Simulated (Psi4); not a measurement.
# wB97X/6-311+G(d,p) run of PF3 (phosphorus trifluoride), part 2 of 2

Psi4 1.11.

## Step 3: The distorted shape: energy and forces at wB97X/6-311+G(d,p)

Input file job.json:

```json
{
 "schema_name": "qcschema_input",
 "schema_version": 1,
 "molecule": {
  "schema_name": "qcschema_molecule",
  "schema_version": 2,
  "symbols": ["F", "P", "F", "F"],
  "geometry": [0.79959604, -1.94361922, 2.713042, -1.33938496, -0.09584502, 1.80181607, -2.78389161, -2.0065471, 0.04588255, 0.99210622, 1.97514175, -1.37950007],
  "molecular_charge": 0,
  "molecular_multiplicity": 1,
  "fix_symmetry": "c1"
 },
 "driver": "gradient",
 "model": {
  "method": "wb97x",
  "basis": "6-311+G**"
 },
 "keywords": {
  "reference": "rks",
  "puream": true,
  "e_convergence": 1e-09,
  "d_convergence": 1e-08,
  "scf_type": "pk",
  "dft_radial_points": 99,
  "dft_spherical_points": 590
 }
}
```

Launch:

```sh
$ psi4 --qcschema job.json -n 1 --memory 1600MB
```

stdout:

```text
Psi4 1.11 release

gradient() will perform analytic gradient computation.

   => Loading Basis Set <=

    Name: 6-311+G**
    Role: ORBITAL
    Keyword: BASIS

         ---------------------------------------------------------
                                   SCF
                              RKS Reference
                        1 Threads,   1525 MiB Core
         ---------------------------------------------------------

  ==> Geometry <==

    Molecular point group: c1
    Full point group: C1

    Geometry (in Bohr), charge = 0, multiplicity = 1:

       Center              X                  Y                   Z               Mass
    ------------   -----------------  -----------------  -----------------  -----------------
         F            1.485472016958    -1.483331993821     1.780714576652    18.998403162730
         P           -0.653508983042     0.364442206179     0.869488646652    30.973761998420
         F           -2.098015633042    -1.546259873821    -0.886444873348    18.998403162730
         F            1.677982196958     2.435428976179    -2.311827493348    18.998403162730

  Running in c1 symmetry.

  Rotational constants: A =      0.24883  B =      0.14798  C =      0.11065 [cm^-1]
  Rotational constants: A =   7459.61812  B =   4436.18532  C =   3317.05921 [MHz]
  Nuclear repulsion =  167.921158510690418

  Charge       = 0
  Multiplicity = 1
  Electrons    = 42
  Nalpha       = 21
  Nbeta        = 21

  ==> Algorithm <==

  SCF Algorithm Type is PK.
  DIIS enabled.
  MOM disabled.
  Fractional occupation disabled.
  Guess Type is SAD.
  Energy threshold   = 1.00e-09
  Density threshold  = 1.00e-08
  Integral threshold = 1.00e-12

  ==> Primary Basis <==

  Basis Set: 6-311+G**
    Blend: 6-311+G**
    Number of shells: 44
    Number of basis functions: 96
    Number of Cartesian functions: 100
    Spherical Harmonics?: true
    Max angular momentum: 2

  ==> DFT Potential <==

   => LibXC <=

    Version 7.1.2

   => Composite Functional: WB97X <=

    wB97X Hyb-GGA Exchange-Correlation Functional

    Deriv               =              1
    GGA                 =           TRUE
    Meta                =          FALSE

    Exchange Hybrid     =           TRUE
    MP2 Hybrid          =          FALSE

   => Exchange-Correlation Functionals <=

    1.0000   wB97X range-separated functional

   => Exact (HF) Exchange <=

    0.8423            HF,LR [omega = 0.3000]
    0.1577               HF

   => LibXC Density Thresholds  <==

    XC_HYB_GGA_XC_WB97X:  1.00E-14

   => Molecular Quadrature <=

    Radial Scheme          =       TREUTLER
    Pruning Scheme         =           NONE
    Nuclear Scheme         =       TREUTLER

    Blocking Scheme        =         OCTREE
    BS radius alpha        =              1
    Pruning alpha          =              1
    Radial Points          =             99
    Spherical Points       =            590
    Total Points           =         228920
    Total Blocks           =           1703
    Max Points             =            256
    Max Functions          =             91
    Weights Tolerance      =       1.00E-15

  ==> Integral Setup <==

  Using in-core PK algorithm.
   Calculation information:
      Number of atoms:                   4
      Number of AO shells:              44
      Number of primitives:             82
      Number of atomic orbitals:       100
      Number of basis functions:        96

      Integral cutoff                 1.00e-12
      Number of threads:                 1

  Performing in-core PK
  Using 32524488 doubles for integral storage.
  We computed 387877 shell quartets total.
  Whereas there are 490545 unique shell quartets.

  Computing range-separated integrals for PK
  We computed 387877 wK shell quartets total.
  Whereas there are 490545 wK unique shell quartets.

  ==> DiskJK: Disk-Based J/K Matrices <==

    J tasked:                  Yes
    K tasked:                  Yes
    wK tasked:                 Yes
    Omega:               3.000E-01
    Memory [MiB]:              705
    Schwarz Cutoff:          1E-12

  Cached 100.0% of DFT collocation blocks in 0.428 [GiB].

  Minimum eigenvalue in the overlap matrix is 3.5346600457E-03.
  Reciprocal condition number of the overlap matrix is 6.1802675908E-04.
    Using symmetric orthogonalization.

  ==> Pre-Iterations <==

  SCF Guess: Superposition of Atomic Densities via on-the-fly atomic UHF (no occupation information).

   -------------------------
    Irrep   Nso     Nmo
   -------------------------
     A         96      96
   -------------------------
    Total      96      96
   -------------------------

  ==> Iterations <==

                        Total Energy        Delta E     RMS |[F,P]|

   @RKS iter SAD:  -640.05915813610886   -6.40059e+02   0.00000e+00
   @RKS iter   1:  -640.69073295362432   -6.31575e-01   7.78655e-03 ADIIS/DIIS
   @RKS iter   2:  -640.01884099690926    6.71892e-01   1.61799e-02 ADIIS/DIIS
   @RKS iter   3:  -640.88073043167742   -8.61889e-01   2.27106e-03 ADIIS/DIIS
   @RKS iter   4:  -640.89234218679485   -1.16118e-02   1.08967e-03 ADIIS/DIIS
   @RKS iter   5:  -640.89517819771163   -2.83601e-03   2.32257e-04 ADIIS/DIIS
   @RKS iter   6:  -640.89537865282034   -2.00455e-04   8.34504e-05 DIIS
   @RKS iter   7:  -640.89541962840201   -4.09756e-05   1.16407e-05 DIIS
   @RKS iter   8:  -640.89542332678343   -3.69838e-06   3.33392e-06 DIIS
   @RKS iter   9:  -640.89542365928685   -3.32503e-07   1.20158e-06 DIIS
   @RKS iter  10:  -640.89542368292496   -2.36381e-08   4.16639e-07 DIIS
   @RKS iter  11:  -640.89542368704406   -4.11910e-09   2.93812e-07 DIIS
   @RKS iter  12:  -640.89542368817126   -1.12720e-09   1.07859e-07 DIIS
   @RKS iter  13:  -640.89542368852506   -3.53793e-10   2.58108e-08 DIIS
   @RKS iter  14:  -640.89542368854234   -1.72804e-11   5.01460e-09 DIIS
  Energy and wave function converged.

  ==> Post-Iterations <==

   Electrons on quadrature grid:
      Ntotal   =   41.9999991033 ; deviation = -8.967e-07

    Orbital Energies [Eh]
    ---------------------

    Doubly Occupied:

       1A    -77.289293     2A    -24.842901     3A    -24.842876
       4A    -24.656922     5A     -6.872727     6A     -5.033789
       7A     -5.032658     8A     -5.026904     9A     -1.459326
      10A     -1.420025    11A     -1.175653    12A     -0.847101
      13A     -0.726429    14A     -0.693149    15A     -0.684760
      16A     -0.636216    17A     -0.617069    18A     -0.559871
      19A     -0.442918    20A     -0.438472    21A     -0.435512

    Virtual:

      22A     -0.073962    23A      0.008055    24A      0.051664
      25A      0.059644    26A      0.097500    27A      0.107345
      28A      0.116764    29A      0.249097    30A      0.278936
      31A      0.283809    32A      0.291145    33A      0.299901
      34A      0.303101    35A      0.340330    36A      0.344571
      37A      0.369088    38A      0.391145    39A      0.396125
      40A      0.400159    41A      0.406360    42A      0.476258
      43A      0.510075    44A      0.678513    45A      0.683809
      46A      0.693785    47A      0.736958    48A      0.921137
      49A      0.975167    50A      1.315251    51A      1.353615
      52A      1.370574    53A      1.373137    54A      1.409053
      55A      1.430801    56A      1.431409    57A      1.448534
      58A      1.454397    59A      1.644194    60A      1.653643
      61A      1.661967    62A      1.907255    63A      1.963838
      64A      1.963977    65A      3.772658    66A      3.778426
      67A      3.781490    68A      3.790420    69A      3.792331
      70A      3.806668    71A      3.845739    72A      3.896641
      73A      3.975090    74A      3.975687    75A      3.986904
      76A      3.989651    77A      4.012030    78A      4.078862
      79A      4.258378    80A      6.236487    81A      6.308374
      82A      6.311289    83A      6.331718    84A      6.347150
      85A      6.434431    86A      6.482875    87A      6.485601
      88A      6.545615    89A      7.030944    90A     13.783963
      91A     13.848632    92A     13.861729    93A     66.692640
      94A     66.692670    95A     66.820300    96A    162.933861

    Final Occupation by Irrep:
              A
    DOCC [    21 ]
    NA   [    21 ]
    NB   [    21 ]

  @RKS Final Energy:  -640.89542368854234

   => Energetics <=

    Nuclear Repulsion Energy =            167.9211585106904181
    One-Electron Energy =               -1222.7571473829207207
    Two-Electron Energy =                 454.4193075183657129
    DFT Exchange-Correlation Energy =     -40.4787423346778397
    Empirical Dispersion Energy =           0.0000000000000000
    VV10 Nonlocal Energy =                  0.0000000000000000
    Total Energy =                       -640.8954236885423370

Computation Completed

Properties will be evaluated at   0.000000,   0.000000,   0.000000 [a0]

Properties computed using the SCF density matrix

 Multipole Moments:

 ------------------------------------------------------------------------------------
     Multipole            Electronic (a.u.)      Nuclear  (a.u.)        Total (a.u.)
 ------------------------------------------------------------------------------------

 L = 1.  Multiply by 2.5417464519 to convert [e a0] to [Debye]
 Dipole X            :         -0.9874294           -0.2136875           -1.2011169
 Dipole Y            :         -0.7078556            0.1191671           -0.5886885
 Dipole Z            :          1.3435769            0.2843096            1.6278865
 Magnitude           :                                                    2.1069529

 ------------------------------------------------------------------------------------

	total time  =         17 seconds =       0.28 minutes

         ------------------------------------------------------------
                                   SCF GRAD
         ------------------------------------------------------------

  ==> Geometry <==

    Molecular point group: c1
    Full point group: C1

    Geometry (in Bohr), charge = 0, multiplicity = 1:

       Center              X                  Y                   Z               Mass
    ------------   -----------------  -----------------  -----------------  -----------------
         F            1.485472016958    -1.483331993821     1.780714576652    18.998403162730
         P           -0.653508983042     0.364442206179     0.869488646652    30.973761998420
         F           -2.098015633042    -1.546259873821    -0.886444873348    18.998403162730
         F            1.677982196958     2.435428976179    -2.311827493348    18.998403162730

  Nuclear repulsion =  167.921158510690418

  ==> Basis Set <==

  Basis Set: 6-311+G**
    Blend: 6-311+G**
    Number of shells: 44
    Number of basis functions: 96
    Number of Cartesian functions: 100
    Spherical Harmonics?: true
    Max angular momentum: 2

  ==> DirectJKGrad: Integral-Direct SCF Gradients <==

    Gradient:                    1
    J tasked:                  Yes
    K tasked:                  Yes
    wK tasked:                 Yes
    Omega:               3.000E-01
    Integrals threads:           1
    Schwarz Cutoff:          1E-12

  ==> DFT Potential <==

   => LibXC <=

    Version 7.1.2

   => Composite Functional: WB97X <=

    wB97X Hyb-GGA Exchange-Correlation Functional

    Deriv               =              1
    GGA                 =           TRUE
    Meta                =          FALSE

    Exchange Hybrid     =           TRUE
    MP2 Hybrid          =          FALSE

   => Exchange-Correlation Functionals <=

    1.0000   wB97X range-separated functional

   => Exact (HF) Exchange <=

    0.8423            HF,LR [omega = 0.3000]
    0.1577               HF

   => LibXC Density Thresholds  <==

    XC_HYB_GGA_XC_WB97X:  1.00E-14

   => Molecular Quadrature <=

    Radial Scheme          =       TREUTLER
    Pruning Scheme         =           NONE
    Nuclear Scheme         =       TREUTLER

    Blocking Scheme        =         OCTREE
    BS radius alpha        =              1
    Pruning alpha          =              1
    Radial Points          =             99
    Spherical Points       =            590
    Total Points           =         228920
    Total Blocks           =           1703
    Max Points             =            256
    Max Functions          =             91
    Weights Tolerance      =       1.00E-15

  -Total Gradient:
     Atom            X                  Y                   Z
    ------   -----------------  -----------------  -----------------
       1        0.000963159013    -0.004608801676     0.000933006345
       2       -0.039669146609    -0.027282301905     0.054000766823
       3       -0.001088194695    -0.004673883908    -0.000604816987
       4        0.039817850639     0.036874414532    -0.054367115649

	total time  =         11 seconds =       0.18 minutes

    Psi4 run time: 0:00:28.56
```

The result, in JSON:

```text
{
 "driver": "gradient",
 "model": {
  "method": "wb97x",
  "basis": "6-311+G**"
 },
 "success": true,
 "return_result": [0.0009631590130541601, -0.004608801675661023, 0.0009330063451271214, -0.039669146609394974, -0.027282301904624467, 0.05400076682335563, -0.001088194695196637, -0.004673883907868215, -0.0006048169865166819, 0.03981785063877414, 0.036874414531500393, -0.0543671156494842],
 "properties": {
  "calcinfo_nbasis": 96,
  "calcinfo_nmo": 96,
  "calcinfo_nalpha": 21,
  "calcinfo_nbeta": 21,
  "calcinfo_natom": 4,
  "nuclear_repulsion_energy": 167.92115851069042,
  "return_energy": -640.8954236885423,
  "return_gradient": [0.0009631590130541601, -0.004608801675661023, 0.0009330063451271214, -0.039669146609394974, -0.027282301904624467, 0.05400076682335563, -0.001088194695196637, -0.004673883907868215, -0.0006048169865166819, 0.03981785063877414, 0.036874414531500393, -0.0543671156494842],
  "scf_one_electron_energy": -1222.7571473829207,
  "scf_two_electron_energy": 454.4193075183657,
  "scf_xc_energy": -40.47874233467784,
  "scf_dipole_moment": [-1.20111694289056, -0.588688510610571, 1.6278864569590317],
  "scf_total_energy": -640.8954236885423,
  "scf_total_gradient": [0.0009631590130541601, -0.004608801675661023, 0.0009330063451271214, -0.039669146609394974, -0.027282301904624467, 0.05400076682335563, -0.001088194695196637, -0.004673883907868215, -0.0006048169865166819, 0.03981785063877414, 0.036874414531500393, -0.0543671156494842],
  "scf_iterations": 14
 }
}
```

Wall time 30 s (1 thread of Intel Xeon Platinum 8259CL at 2.50GHz (Skylake/Cascade Lake), shared host); peak memory 0.91 GiB.

## Step 4: Summary of results

The summary covers parts 1 to 2.

At wB97X/6-311+G**:

| quantity | value |
| --- | --- |
| first shape: total energy | -640.99526 Eh |
| first shape: dipole moment | 1.41 D |
| first shape: HOMO energy | -11.95 eV |
| first shape: LUMO energy | 1.50 eV |
| first shape: HOMO–LUMO gap | 13.45 eV |
| distorted shape: total energy | -640.89542 Eh |
| distorted shape: dipole moment | 5.36 D |
| distorted shape: HOMO energy | -11.85 eV |
| distorted shape: LUMO energy | -2.01 eV |
| distorted shape: HOMO–LUMO gap | 9.84 eV |
| distorted shape: largest force on an atom | 3.950 eV/Å |
| energy change with the P2–F4 bond stretched from 1.572 to 2.357 Å | 2.717 eV |

What this shows: With the P2–F4 bond stretched from 1.572 to 2.357 Å the energy rises by 2.72 eV (262 kJ/mol). The first shape isn't relaxed at this level, so the change isn't measured from a minimum. Experiment gives 1.03 D for the dipole moment (NIST CCCBDB), so the computed value is 0.38 D (36 %) too high.
